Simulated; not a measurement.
SrO (rock salt, space group No. 225) is relaxed with PBE in a plane-wave PAW code. What lattice parameters of the conventional cell result?

a = 5.195 Å.

Is it a metal or does it have a gap at this level?

A gap of 3.33 eV, indirect.

Measured, for comparison: a (Å) 5.160 [room temperature; 300 K; as given in Juan A. Santana, Jaron T. Krogel, Paul R. C. Kent et al., The Journal of Chemical Physics (2016), arXiv:1608.06321] against 5.195. The calculation is for a static lattice.

Space group Fm-3m (rock salt). The cell was relaxed with PBE under the symmetry of its start. Scalar-relativistic: spin–orbit coupling is off unless named, which matters more the heavier the elements.

Potentials: the later of the program's two PAW sets.
